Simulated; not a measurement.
# The chlorine atom (doublet): density functionals in def2-SVP

Aim: run the chlorine atom (doublet) with a set of functionals in one basis and compare levels, spin and time.

Computed with an electronic-structure code, Gaussian basis. Level: def2-SVP, all electrons in the functionals, frozen cores in the correlation of double hybrids and RPA.

To be run: SPW92, PBE, BLYP, revPBE, r2SCAN, B97M-V, PBE0, B3LYP, r2SCANh, r2SCAN0, BHLYP, CAM-B3LYP, wB97X-V, wB97M-V, HSE06, B2PLYP, PBE-QIDH, RPA-PBE.

## Step 1: The atom

A free atom, in its lowest state of this spin that the program finds.

1 atom, charge 0, spin multiplicity 2.

No dispersion term is added; B97M-V, wB97X-V, wB97M-V hold VV10 nonlocal correlation. B3LYP takes the VWN-RPA correlation. HSE06 is the plane-wave form.

## Step 2: SPW92 (unrestricted)

File in.yaml:

```yaml
crystal:
  periodic: [false, false, false]
  atoms:
    - {symbol: Cl, position_ang: [0.000000, 0.000000, 0.000000]}
basis:
  gaussian: {orbitals: def2-SVP}
magnetization: {spin_polarized: true, initial_magnetization: 1}
hamiltonian: {xc: {name: SPW92}}
```

On the command line:

```bash
$ dft run in.yaml --threads 1 --pin off --events-out ev --progress --plain --max-ram 2393MiB
```

The program printed:

```text
Functional definition: SPW92
  name "SPW92"
  cite "Dirac, Proc. Camb. Phil. Soc. 26, 376 (1930) doi:10.1017/S0305004100016108"
  cite "Slater, Phys. Rev. 81, 385 (1951) doi:10.1103/PhysRev.81.385"
  cite "Perdew & Wang, Phys. Rev. B 45, 13244 (1992) doi:10.1103/PhysRevB.45.13244"
  exchange = slater_x
  correlation = pw_c
165 factors; their error is unknown
mean field evaluation 1: about -12475.8379 eV, gradient 3.3e0 eV
mean field evaluation 2: about -12475.7638 eV, gradient 4.8e0 eV
mean field evaluation 4: about -12475.8430 eV, gradient 3.1e0 eV
mean field evaluation 8: about -12475.8428 eV, gradient 3.1e0 eV
mean field evaluation 16: about -12475.8872 eV, gradient 3.3e-2 eV
mean field -12475.88724933 eV, -458.4803999528 hartree, gradient 3.7e-6 eV, S^2 0.750740; 1 other end points of the search recorded, 0 dependent functions left out
reference -12475.88726105 eV, -458.4804003833 hartree; 9, 8 occupied and 9, 10 virtual orbitals, 165 factors
Total energy: -12475.88726105 eV, -458.4804003833 hartree
```

Wall time 0.15 s (1 thread of Intel Xeon 6975P-C, shared host).

From the report: ⟨S²⟩ of the determinant 0.751 (pure doublet: 0.75).

## Step 3: PBE (unrestricted)

Edit in.yaml of step 2 so:

```diff
@@ -7,2 +7,3 @@
 magnetization: {spin_polarized: true, initial_magnetization: 1}
-hamiltonian: {xc: {name: SPW92}}
+hamiltonian: {xc: {name: PBE}}
+output: {orbitals: {seedname: orbitals}}
```

Launched as before.

The program printed:

```text
Functional definition: PBE
  name "PBE"
  cite "Perdew, Burke & Ernzerhof, Phys. Rev. Lett. 77, 3865 (1996) doi:10.1103/PhysRevLett.77.3865"
  parent pbe
  parameter kappa = 0.804
  parameter beta = 0.06672455060314922
  exchange = pbe_x(kappa = kappa, mu = beta*pi^2/3)
  correlation = pbe_c(beta = beta)
165 factors; their error is unknown
mean field evaluation 1: about -12511.6578 eV, gradient 3.4e0 eV
mean field evaluation 2: about -12511.7163 eV, gradient 1.5e0 eV
mean field evaluation 4: about -12511.7264 eV, gradient 1.1e-2 eV
mean field evaluation 8: about -12511.7143 eV, gradient 9.1e-5 eV
mean field evaluation 16: about -12511.7143 eV, gradient 2.1e-5 eV
mean field -12511.71428598 eV, -459.7970192653 hartree, gradient 4.3e-6 eV, S^2 0.751591; 2 other end points of the search recorded, 0 dependent functions left out
reference -12511.71429866 eV, -459.7970197313 hartree; 9, 8 occupied and 9, 10 virtual orbitals, 165 factors
Total energy: -12511.71429866 eV, -459.7970197313 hartree
```

It took 0.27 s on 1 thread of Intel Xeon 6975P-C, shared host.

From the report: ⟨S²⟩ of the determinant 0.752 (pure doublet: 0.75).

## Step 4: BLYP (unrestricted)

Edit in.yaml of step 3 so:

```diff
@@ -7,3 +7,2 @@
 magnetization: {spin_polarized: true, initial_magnetization: 1}
-hamiltonian: {xc: {name: PBE}}
-output: {orbitals: {seedname: orbitals}}
+hamiltonian: {xc: {name: BLYP}}
```

Same command.

The program printed:

```text
Functional definition: BLYP
  name "BLYP"
  cite "Becke, Phys. Rev. A 38, 3098 (1988) doi:10.1103/PhysRevA.38.3098"
  cite "Lee, Yang & Parr, Phys. Rev. B 37, 785 (1988) doi:10.1103/PhysRevB.37.785"
  parameter beta = 0.0042
  parameter a = 0.04918
  parameter b = 0.132
  parameter c = 0.2533
  parameter d = 0.349
  exchange = b88_x(beta = beta)
  correlation = lyp_c(a = a, b = b, c = c, d = d)
165 factors; their error is unknown
mean field evaluation 1: about -12516.8143 eV, gradient 3.6e0 eV
mean field evaluation 2: about -12516.8704 eV, gradient 1.9e0 eV
mean field evaluation 4: about -12516.8864 eV, gradient 9.6e-3 eV
mean field evaluation 8: about -12516.8740 eV, gradient 7.2e-5 eV
mean field evaluation 16: about -12516.8740 eV, gradient 3.0e-5 eV
mean field -12516.87398399 eV, -459.9866346696 hartree, gradient 3.1e-6 eV, S^2 0.751345; 2 other end points of the search recorded, 0 dependent functions left out
reference -12516.87414400 eV, -459.9866405500 hartree; 9, 8 occupied and 9, 10 virtual orbitals, 165 factors
Total energy: -12516.87414400 eV, -459.9866405500 hartree
```

Wall time 0.24 s (1 thread of Intel Xeon 6975P-C, shared host).

From the report: ⟨S²⟩ of the determinant 0.751 (pure doublet: 0.75).

## Step 5: revPBE (unrestricted)

Edit in.yaml of step 4 so:

```diff
@@ -7,2 +7,2 @@
 magnetization: {spin_polarized: true, initial_magnetization: 1}
-hamiltonian: {xc: {name: BLYP}}
+hamiltonian: {xc: {name: revPBE}}
```

The command is unchanged.

The program printed:

```text
Functional definition: revPBE
  name "revPBE"
  cite "Zhang & Yang, Phys. Rev. Lett. 80, 890 (1998) doi:10.1103/PhysRevLett.80.890"
  cite "Perdew, Burke & Ernzerhof, Phys. Rev. Lett. 77, 3865 (1996) doi:10.1103/PhysRevLett.77.3865"
  parameter kappa = 1.245
  parameter beta = 0.06672455060314922
  exchange = pbe_x(kappa = kappa, mu = beta*pi^2/3)
  correlation = pbe_c(beta = beta)
165 factors; their error is unknown
mean field evaluation 1: about -12514.5990 eV, gradient 3.3e0 eV
mean field evaluation 2: about -12514.6574 eV, gradient 1.4e0 eV
mean field evaluation 4: about -12514.6658 eV, gradient 1.2e-2 eV
mean field evaluation 8: about -12514.6536 eV, gradient 1.1e-4 eV
mean field evaluation 16: about -12514.6536 eV, gradient 2.5e-5 eV
mean field -12514.65362345 eV, -459.9050379249 hartree, gradient 5.3e-6 eV, S^2 0.751741; 2 other end points of the search recorded, 0 dependent functions left out
reference -12514.65363922 eV, -459.9050385046 hartree; 9, 8 occupied and 9, 10 virtual orbitals, 165 factors
Total energy: -12514.65363922 eV, -459.9050385046 hartree
```

Run time: 0.18 s. Hardware: 1 thread of Intel Xeon 6975P-C, shared host.

From the report: ⟨S²⟩ of the determinant 0.752 (pure doublet: 0.75).

## Step 6: r2SCAN (unrestricted)

Edit in.yaml of step 5 so:

```diff
@@ -7,2 +7,2 @@
 magnetization: {spin_polarized: true, initial_magnetization: 1}
-hamiltonian: {xc: {name: revPBE}}
+hamiltonian: {xc: {name: r2SCAN}}
```

The command is unchanged.

The program printed:

```text
Functional definition: r2SCAN
  name "r2SCAN"
  cite "Furness, Kaplan, Ning, Perdew & Sun, J. Phys. Chem. Lett. 11, 8208 (2020) doi:10.1021/acs.jpclett.0c02405"
  cite "Furness, Kaplan, Ning, Perdew & Sun, J. Phys. Chem. Lett. 11, 9248 (2020) doi:10.1021/acs.jpclett.0c03077"
  parent r2scan
  parameter k0 = 0.174
  parameter k1 = 0.065
  parameter a1 = 4.9479
  exchange = r2scan_x(k0 = k0, k1 = k1, a1 = a1)
  correlation = r2scan_c
165 factors; their error is unknown
mean field evaluation 1: about -12516.0886 eV, gradient 3.3e0 eV
mean field evaluation 2: about -12516.1552 eV, gradient 9.3e-1 eV
mean field evaluation 4: about -12516.1592 eV, gradient 1.5e-2 eV
mean field evaluation 8: about -12516.1489 eV, gradient 4.9e-4 eV
mean field evaluation 16: about -12516.1489 eV, gradient 4.3e-4 eV
mean field -12516.14886253 eV, -459.9599869475 hartree, gradient 4.6e-5 eV, S^2 0.753054; 1 other end points of the search recorded, 0 dependent functions left out
reference -12516.14886492 eV, -459.9599870354 hartree; 9, 8 occupied and 9, 10 virtual orbitals, 165 factors
Total energy: -12516.14886492 eV, -459.9599870354 hartree
```

Wall time 0.45 s (1 thread of Intel Xeon 6975P-C, shared host).

From the report: ⟨S²⟩ of the determinant 0.753 (pure doublet: 0.75).

## Step 7: B97M-V (unrestricted)

Edit in.yaml of step 6 so:

```diff
@@ -7,2 +7,2 @@
 magnetization: {spin_polarized: true, initial_magnetization: 1}
-hamiltonian: {xc: {name: r2SCAN}}
+hamiltonian: {xc: {name: B97M-V}}
```

Launched as before.

The program printed:

```text
Functional definition: B97M-V
  name "B97M-V"
  cite "Mardirossian & Head-Gordon, J. Chem. Phys. 142, 074111 (2015) doi:10.1063/1.4907719"
  cite "Becke, J. Chem. Phys. 107, 8554 (1997) doi:10.1063/1.475007"
  cite "Vydrov & Van Voorhis, J. Chem. Phys. 133, 244103 (2010) doi:10.1063/1.3521275"
  # Of w^i u^j: cxij and so on, Table III.
  parameter cx00 = 1.000
  parameter cx01 = 1.308
  parameter cx02 = 1.901
  parameter cx10 = 0.416
  parameter cx11 = 3.070
  parameter css00 = 1.000
  parameter css02 = -1.855
  parameter css10 = -5.668
  parameter css32 = -20.497
  parameter css42 = -20.364
  parameter cos00 = 1.000
  parameter cos01 = 1.573
  parameter cos03 = -6.298
  parameter cos10 = 2.535
  parameter cos32 = -6.427
  parameter b = 6.0
  parameter c = 0.01
  gx(w, u) = cx00 + cx01*u + cx02*u^2 + (cx10 + cx11*u)*w
  gss(w, u) = css00 + css02*u^2 + css10*w + (css32*w^3 + css42*w^4)*u^2
  gos(w, u) = cos00 + cos01*u + cos03*u^3 + cos10*w + cos32*w^3*u^2
  exchange = spin_sum(e_x_unif_s*gx(b97_w, b97_u_x))
  correlation = spin_sum(e_c_pw_mod_same_spin*gss(b97_w, b97_u_same))
      + integral(e_c_pw_mod_opposite_spin*gos(b97_w_opposite, b97_u_opposite)) + vv10(b, c)
165 factors; their error is unknown
mean field evaluation 1: about -12513.6146 eV, gradient 3.1e0 eV
mean field evaluation 2: about -12513.6672 eV, gradient 8.6e-1 eV
mean field evaluation 4: about -12513.6703 eV, gradient 4.5e-3 eV
mean field evaluation 8: about -12513.6593 eV, gradient 9.9e-6 eV
mean field evaluation 16: about -12513.6593 eV, gradient 2.2e-5 eV
mean field -12513.65933152 eV, -459.8684983705 hartree, gradient 7.7e-6 eV, S^2 0.752460; 2 other end points of the search recorded, 0 dependent functions left out
reference -12513.65934554 eV, -459.8684988858 hartree; 9, 8 occupied and 9, 10 virtual orbitals, 165 factors
Total energy: -12513.65934554 eV, -459.8684988858 hartree
```

Run time: 0.69 s. Hardware: 1 thread of Intel Xeon 6975P-C, shared host.

From the report: ⟨S²⟩ of the determinant 0.752 (pure doublet: 0.75).

## Step 8: PBE0 (unrestricted)

Edit in.yaml of step 7 so:

```diff
@@ -7,2 +7,3 @@
 magnetization: {spin_polarized: true, initial_magnetization: 1}
-hamiltonian: {xc: {name: B97M-V}}
+hamiltonian: {xc: {name: PBE0}}
+output: {orbitals: {seedname: orbitals}}
```

The command is unchanged.

The program printed:

```text
Functional definition: PBE0
  name "PBE0"
  cite "Adamo & Barone, J. Chem. Phys. 110, 6158 (1999) doi:10.1063/1.478522"
  cite "Perdew, Burke & Ernzerhof, Phys. Rev. Lett. 77, 3865 (1996) doi:10.1103/PhysRevLett.77.3865"
  parent pbe
  parameter a = 0.25
  parameter kappa = 0.804
  parameter beta = 0.06672455060314922
  exchange = (1 - a)*pbe_x(kappa = kappa, mu = beta*pi^2/3) + a*exact_x
  correlation = pbe_c(beta = beta)
98 factors; integrals over basis functions are off by at most 9.6e-5 eV
mean field evaluation 1: about -12512.7855 eV, gradient 3.0e0 eV
mean field evaluation 2: about -12512.8399 eV, gradient 6.6e-1 eV
mean field evaluation 4: about -12512.8412 eV, gradient 6.9e-1 eV
mean field evaluation 8: about -12512.8438 eV, gradient 1.3e-3 eV
mean field -12512.84378936 eV, -459.8385277488 hartree, gradient 6.8e-6 eV, S^2 0.752250; 0 other end points of the search recorded, 0 dependent functions left out
reference -12512.84379887 eV, -459.8385280981 hartree; 9, 8 occupied and 9, 10 virtual orbitals, 98 factors
Total energy: -12512.84379887 eV, -459.8385280981 hartree
```

It took 0.18 s on 1 thread of Intel Xeon 6975P-C, shared host.

From the report: ⟨S²⟩ of the determinant 0.752 (pure doublet: 0.75).

## Step 9: B3LYP (unrestricted)

Edit in.yaml of step 8 so:

```diff
@@ -7,3 +7,2 @@
 magnetization: {spin_polarized: true, initial_magnetization: 1}
-hamiltonian: {xc: {name: PBE0}}
-output: {orbitals: {seedname: orbitals}}
+hamiltonian: {xc: {name: B3LYP}}
```

Same command.

The program printed:

```text
Functional definition: B3LYP
  name "B3LYP"
  cite "Stephens, Devlin, Chabalowski & Frisch, J. Phys. Chem. 98, 11623 (1994) doi:10.1021/j100096a001"
  cite "Becke, Phys. Rev. A 38, 3098 (1988) doi:10.1103/PhysRevA.38.3098"
  cite "Lee, Yang & Parr, Phys. Rev. B 37, 785 (1988) doi:10.1103/PhysRevB.37.785"
  cite "Vosko, Wilk & Nusair, Can. J. Phys. 58, 1200 (1980) doi:10.1139/p80-159"
  parameter a0 = 0.2
  parameter ax = 0.72
  parameter ac = 0.81
  exchange = (1 - a0 - ax)*slater_x + ax*b88_x + a0*exact_x
  correlation = (1 - ac)*vwn_rpa_c + ac*lyp_c
98 factors; integrals over basis functions are off by at most 9.6e-5 eV
mean field evaluation 1: about -12517.3456 eV, gradient 3.0e0 eV
mean field evaluation 2: about -12517.3957 eV, gradient 9.7e-1 eV
mean field evaluation 4: about -12517.4006 eV, gradient 3.1e-1 eV
mean field evaluation 8: about -12517.4010 eV, gradient 3.9e-4 eV
mean field -12517.40095305 eV, -460.0060004255 hartree, gradient 3.8e-6 eV, S^2 0.751753; 0 other end points of the search recorded, 0 dependent functions left out
reference -12517.40107097 eV, -460.0060047588 hartree; 9, 8 occupied and 9, 10 virtual orbitals, 98 factors
Total energy: -12517.40107097 eV, -460.0060047588 hartree
```

Run time: 0.18 s. Hardware: 1 thread of Intel Xeon 6975P-C, shared host.

From the report: ⟨S²⟩ of the determinant 0.752 (pure doublet: 0.75).

## Step 10: r2SCANh (unrestricted)

Edit in.yaml of step 9 so:

```diff
@@ -7,2 +7,2 @@
 magnetization: {spin_polarized: true, initial_magnetization: 1}
-hamiltonian: {xc: {name: B3LYP}}
+hamiltonian: {xc: {name: r2SCANh}}
```

Launched as before.

The program printed:

```text
Functional definition: r2SCANh
  name "r2SCANh"
  cite "Bursch, Neugebauer, Ehlert & Grimme, J. Chem. Phys. 156, 134105 (2022) doi:10.1063/5.0086040"
  cite "Furness, Kaplan, Ning, Perdew & Sun, J. Phys. Chem. Lett. 11, 8208 (2020) doi:10.1021/acs.jpclett.0c02405"
  cite "Furness, Kaplan, Ning, Perdew & Sun, J. Phys. Chem. Lett. 11, 9248 (2020) doi:10.1021/acs.jpclett.0c03077"
  parent r2scan
  parameter a = 0.1
  parameter k0 = 0.174
  parameter k1 = 0.065
  parameter a1 = 4.9479
  exchange = (1 - a)*r2scan_x(k0 = k0, k1 = k1, a1 = a1) + a*exact_x
  correlation = r2scan_c
98 factors; integrals over basis functions are off by at most 9.6e-5 eV
mean field evaluation 1: about -12516.0778 eV, gradient 3.2e0 eV
mean field evaluation 2: about -12516.1437 eV, gradient 7.5e-1 eV
mean field evaluation 4: about -12516.1485 eV, gradient 3.2e-1 eV
mean field evaluation 8: about -12516.1489 eV, gradient 2.4e-4 eV
mean field -12516.14892920 eV, -459.9599893977 hartree, gradient 8.3e-5 eV, S^2 0.753189; 0 other end points of the search recorded, 0 dependent functions left out
reference -12516.14893139 eV, -459.9599894783 hartree; 9, 8 occupied and 9, 10 virtual orbitals, 98 factors
Total energy: -12516.14893139 eV, -459.9599894783 hartree
```

Run time: 0.42 s. Hardware: 1 thread of Intel Xeon 6975P-C, shared host.

From the report: ⟨S²⟩ of the determinant 0.753 (pure doublet: 0.75).

## Step 11: r2SCAN0 (unrestricted)

Edit in.yaml of step 10 so:

```diff
@@ -7,2 +7,2 @@
 magnetization: {spin_polarized: true, initial_magnetization: 1}
-hamiltonian: {xc: {name: r2SCANh}}
+hamiltonian: {xc: {name: r2SCAN0}}
```

The command is unchanged.

The program printed:

```text
Functional definition: r2SCAN0
  name "r2SCAN0"
  cite "Bursch, Neugebauer, Ehlert & Grimme, J. Chem. Phys. 156, 134105 (2022) doi:10.1063/5.0086040"
  cite "Furness, Kaplan, Ning, Perdew & Sun, J. Phys. Chem. Lett. 11, 8208 (2020) doi:10.1021/acs.jpclett.0c02405"
  cite "Furness, Kaplan, Ning, Perdew & Sun, J. Phys. Chem. Lett. 11, 9248 (2020) doi:10.1021/acs.jpclett.0c03077"
  parent r2scan
  parameter a = 0.25
  parameter k0 = 0.174
  parameter k1 = 0.065
  parameter a1 = 4.9479
  exchange = (1 - a)*r2scan_x(k0 = k0, k1 = k1, a1 = a1) + a*exact_x
  correlation = r2scan_c
98 factors; integrals over basis functions are off by at most 9.6e-5 eV
mean field evaluation 1: about -12516.0788 eV, gradient 3.2e0 eV
mean field evaluation 2: about -12516.1455 eV, gradient 6.6e-1 eV
mean field evaluation 4: about -12516.1476 eV, gradient 6.9e-1 eV
mean field evaluation 8: about -12516.1507 eV, gradient 3.7e-3 eV
mean field -12516.15068390 eV, -459.9600538818 hartree, gradient 1.2e-5 eV, S^2 0.753391; 0 other end points of the search recorded, 0 dependent functions left out
reference -12516.15068580 eV, -459.9600539514 hartree; 9, 8 occupied and 9, 10 virtual orbitals, 98 factors
Total energy: -12516.15068580 eV, -459.9600539514 hartree
```

Run time: 0.48 s. Hardware: 1 thread of Intel Xeon 6975P-C, shared host.

From the report: ⟨S²⟩ of the determinant 0.753 (pure doublet: 0.75).

## Step 12: BHLYP (unrestricted)

Edit in.yaml of step 11 so:

```diff
@@ -7,2 +7,2 @@
 magnetization: {spin_polarized: true, initial_magnetization: 1}
-hamiltonian: {xc: {name: r2SCAN0}}
+hamiltonian: {xc: {name: BHLYP}}
```

Launched as before.

The program printed:

```text
Functional definition: BHLYP
  name "BHLYP"
  cite "Becke, J. Chem. Phys. 98, 1372 (1993) doi:10.1063/1.464304"
  cite "Becke, Phys. Rev. A 38, 3098 (1988) doi:10.1103/PhysRevA.38.3098"
  cite "Lee, Yang & Parr, Phys. Rev. B 37, 785 (1988) doi:10.1103/PhysRevB.37.785"
  parameter a = 0.5
  exchange = (1 - a)*b88_x + a*exact_x
  correlation = lyp_c
98 factors; integrals over basis functions are off by at most 9.6e-5 eV
mean field evaluation 1: about -12517.1068 eV, gradient 3.0e0 eV
mean field evaluation 2: about -12517.1613 eV, gradient 6.4e-1 eV
mean field evaluation 4: about -12517.1634 eV, gradient 6.9e-1 eV
mean field evaluation 8: about -12517.1667 eV, gradient 3.1e-3 eV
mean field -12517.16666406 eV, -459.9973904640 hartree, gradient 1.9e-5 eV, S^2 0.752615; 0 other end points of the search recorded, 0 dependent functions left out
reference -12517.16674450 eV, -459.9973934201 hartree; 9, 8 occupied and 9, 10 virtual orbitals, 98 factors
Total energy: -12517.16674450 eV, -459.9973934201 hartree
```

It took 0.21 s on 1 thread of Intel Xeon 6975P-C, shared host.

From the report: ⟨S²⟩ of the determinant 0.753 (pure doublet: 0.75).

## Step 13: CAM-B3LYP (unrestricted)

Edit in.yaml of step 12 so:

```diff
@@ -7,2 +7,2 @@
 magnetization: {spin_polarized: true, initial_magnetization: 1}
-hamiltonian: {xc: {name: BHLYP}}
+hamiltonian: {xc: {name: CAM-B3LYP}}
```

Launched as before.

The program printed:

```text
Functional definition: CAM-B3LYP
  name "CAM-B3LYP"
  cite "Yanai, Tew & Handy, Chem. Phys. Lett. 393, 51 (2004) doi:10.1016/j.cplett.2004.06.011"
  cite "Iikura, Tsuneda, Yanai & Hirao, J. Chem. Phys. 115, 3540 (2001) doi:10.1063/1.1383587"
  cite "Becke, Phys. Rev. A 38, 3098 (1988) doi:10.1103/PhysRevA.38.3098"
  cite "Lee, Yang & Parr, Phys. Rev. B 37, 785 (1988) doi:10.1103/PhysRevB.37.785"
  cite "Vosko, Wilk & Nusair, Can. J. Phys. 58, 1200 (1980) doi:10.1139/p80-159"
  parameter alpha = 0.19
  parameter beta = 0.46
  parameter omega = 0.33/bohr
  parameter ac = 0.81
  # Exact exchange under (alpha + beta erf(omega r))/r, Becke's under what is left of 1/r.
  exchange = (1 - alpha - beta)*b88_x + beta*b88_x_sr(omega) + alpha*exact_x + beta*exact_x_lr(omega)
  correlation = (1 - ac)*vwn5_c + ac*lyp_c
98 factors; integrals over basis functions are off by at most 9.6e-5 eV
35 factors; integrals over basis functions are off by at most 8.6e-5 eV
mean field evaluation 1: about -12517.3165 eV, gradient 2.8e0 eV
mean field evaluation 2: about -12517.3619 eV, gradient 6.1e-1 eV
mean field evaluation 4: about -12517.3627 eV, gradient 6.3e-1 eV
mean field evaluation 8: about -12517.3651 eV, gradient 1.8e-3 eV
mean field -12517.36514379 eV, -460.0046844595 hartree, gradient 1.2e-5 eV, S^2 0.751801; 0 other end points of the search recorded, 0 dependent functions left out
reference -12517.36520117 eV, -460.0046865682 hartree; 9, 8 occupied and 9, 10 virtual orbitals, 98 factors
Total energy: -12517.36520117 eV, -460.0046865682 hartree
```

It took 0.24 s on 1 thread of Intel Xeon 6975P-C, shared host.

From the report: ⟨S²⟩ of the determinant 0.752 (pure doublet: 0.75).

## Step 14: wB97X-V (unrestricted)

Edit in.yaml of step 13 so:

```diff
@@ -7,2 +7,2 @@
 magnetization: {spin_polarized: true, initial_magnetization: 1}
-hamiltonian: {xc: {name: CAM-B3LYP}}
+hamiltonian: {xc: {name: wB97X-V}}
```

Same command.

The program printed:

```text
Functional definition: wB97X-V
  name "wB97X-V"
  cite "Mardirossian & Head-Gordon, Phys. Chem. Chem. Phys. 16, 9904 (2014) doi:10.1039/C3CP54374A"
  cite "Becke, J. Chem. Phys. 107, 8554 (1997) doi:10.1063/1.475007"
  cite "Vydrov & Van Voorhis, J. Chem. Phys. 133, 244103 (2010) doi:10.1063/1.3521275"
  parameter omega = 0.3/bohr
  parameter cx = 0.167
  parameter cx1 = 0.603
  parameter cx2 = 1.194
  parameter css0 = 0.556
  parameter css1 = -0.257
  parameter cos0 = 1.219
  parameter cos1 = -1.850
  parameter b = 6.0
  parameter c = 0.01
  exchange = spin_sum(e_x_unif_sr(omega)*poly(b97_u_x, 1 - cx, cx1, cx2)) + cx*exact_x_sr(omega) + exact_x_lr(omega)
  correlation = spin_sum(e_c_pw_same_spin*poly(b97_u_same, css0, css1))
      + integral(e_c_pw_opposite_spin*poly(b97_u_opposite, cos0, cos1)) + vv10(b, c)
98 factors; integrals over basis functions are off by at most 9.6e-5 eV
35 factors; integrals over basis functions are off by at most 4.1e-5 eV
mean field evaluation 1: about -12515.0474 eV, gradient 2.6e0 eV
mean field evaluation 2: about -12515.0867 eV, gradient 5.5e-1 eV
mean field evaluation 4: about -12515.0886 eV, gradient 5.6e-1 eV
mean field evaluation 8: about -12515.0908 eV, gradient 2.4e-3 eV
mean field -12515.09081696 eV, -459.9211044901 hartree, gradient 2.8e-6 eV, S^2 0.751624; 0 other end points of the search recorded, 0 dependent functions left out
reference -12515.09081656 eV, -459.9211044754 hartree; 9, 8 occupied and 9, 10 virtual orbitals, 98 factors
Total energy: -12515.09081656 eV, -459.9211044754 hartree
```

Wall time 0.54 s (1 thread of Intel Xeon 6975P-C, shared host).

From the report: ⟨S²⟩ of the determinant 0.752 (pure doublet: 0.75).

(Part 1 of 2 ends here.)
